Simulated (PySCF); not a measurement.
CHF3, triplet, at the geometry of the source list (a higher spin typed on purpose: for a closed-shell molecule this is an excited state) (in this run its highest filled SCF level lies above zero, so its values depend strongly on the basis, on diffuse functions most of all); DF-B97M-V/cc-pVDZ (PySCF).

PySCF was given this input:
```python
from pyscf import gto, scf, dft

mol = gto.Mole()
mol.atom = '''
    F     1.091700   -0.611800   -0.382800
    C     0.001200    0.004600    0.058400
    F    -1.060500   -0.691700   -0.331000
    F    -0.056900    1.206900   -0.502900
    H     0.024500    0.092000    1.158400
'''
mol.basis = 'cc-pvdz'
mol.charge = 0
mol.spin = 2
mol.verbose = 4
mol.build()

mf = dft.UKS(mol)
mf.xc = 'b97m_v'
mf = mf.density_fit(auxbasis='def2-universal-jkfit')
mf.kernel()
```

The log (banner, timings and long lists left out):

```
PySCF version 2.14.0

[INPUT] verbose = 4
[INPUT] num. atoms = 5
[INPUT] num. electrons = 34
[INPUT] charge = 0
[INPUT] spin (= nelec alpha-beta = 2S) = 2
[INPUT] symmetry False subgroup None
[INPUT] Mole.unit = angstrom
[INPUT] Symbol           X                Y                Z      unit          X                Y                Z       unit  Magmom
[INPUT]  1 F      1.091700000000  -0.611800000000  -0.382800000000 AA    2.063014010188  -1.156134443009  -0.723387160484 Bohr   0.0
[INPUT]  2 C      0.001200000000   0.004600000000   0.058400000000 AA    0.002267671349   0.008692740173   0.110360005675 Bohr   0.0
[INPUT]  3 F     -1.060500000000  -0.691700000000  -0.331000000000 AA   -2.004054555101  -1.307123560362  -0.625499347231 Bohr   0.0
[INPUT]  4 F     -0.056900000000   1.206900000000  -0.502900000000 AA   -0.107525416488   2.280710459738  -0.950343268044 Bohr   0.0
[INPUT]  5 H      0.024500000000   0.092000000000   1.158400000000 AA    0.046298290052   0.173854803460   2.189058742696 Bohr   0.0

nuclear repulsion = 134.249340702609
number of shells = 23
number of NR pGTOs = 111
number of NR cGTOs = 61
basis = cc-pvdz
ecp = {}

******** <class 'pyscf.df.df_jk.DFUKS'> ********
method = DFUKS
initial guess = minao
damping factor = 0
level_shift factor = 0
DIIS = <class 'pyscf.scf.diis.CDIIS'>
diis_start_cycle = 1
diis_space = 8
diis_damp = 0
SCF conv_tol = 1e-09
SCF conv_tol_grad = None
SCF max_cycles = 50
direct_scf = False
number electrons alpha = 18  beta = 16
XC library pyscf.dft.libxc version 7.1.2
    S. Lehtola, C. Steigemann, M. J. T. Oliveira, and M. A. L. Marques,  SoftwareX 7, 1–5 (2018)
XC functionals = b97m_v
    N. Mardirossian and M. Head-Gordon,  J. Chem. Phys. 142, 074111 (2015)
radial grids:
    Treutler-Ahlrichs [JCP 102, 346 (1995); DOI:10.1063/1.469408] (M4) radial grids

becke partition: Becke, JCP 88, 2547 (1988); DOI:10.1063/1.454033
pruning grids: <function nwchem_prune>
grids dens level: 3
symmetrized grids: False
atomic radii adjust function: <function treutler_atomic_radii_adjust>
** Following is NLC and NLC Grids **
NLC functional = b97m_v
radial grids:
    Treutler-Ahlrichs [JCP 102, 346 (1995); DOI:10.1063/1.469408] (M4) radial grids

becke partition: Becke, JCP 88, 2547 (1988); DOI:10.1063/1.454033
pruning grids: <function nwchem_prune>
grids dens level: 3
symmetrized grids: False
atomic radii adjust function: <function treutler_atomic_radii_adjust>
small_rho_cutoff = 0
Set gradient conv threshold to 3.16228e-05
tot grids = 66712
tot grids = 66712
init E= -338.627895516147

cycle= 1 E= -337.655930882765  delta_E= 0.972  |g|= 0.494  |ddm|= 6.98

cycle= 2 E= -337.474243972804  delta_E= 0.182  |g|= 0.864  |ddm|= 3.36

cycle= 3 E= -337.740834703717  delta_E= -0.267  |g|= 0.0699  |ddm|= 1.63

cycle= 4 E= -337.742968042578  delta_E= -0.00213  |g|= 0.0151  |ddm|= 0.304

cycle= 5 E= -337.74307239026  delta_E= -0.000104  |g|= 0.00195  |ddm|= 0.0446

cycle= 6 E= -337.743072971755  delta_E= -5.81e-07  |g|= 0.00188  |ddm|= 0.00868

cycle= 7 E= -337.743073891218  delta_E= -9.19e-07  |g|= 0.00113  |ddm|= 0.00342

cycle= 8 E= -337.743074409915  delta_E= -5.19e-07  |g|= 8.67e-05  |ddm|= 0.00252

cycle= 9 E= -337.743074412771  delta_E= -2.86e-09  |g|= 8.71e-06  |ddm|= 0.00022

cycle= 10 E= -337.743074412815  delta_E= -4.41e-11  |g|= 4.54e-06  |ddm|= 7.21e-05

Extra cycle  E= -337.743074412766  delta_E= 4.92e-11  |g|= 1.24e-05  |ddm|= 1.78e-05
converged SCF energy = -337.743074412766  <S^2> = 2.002126  2S+1 = 3.001417
```
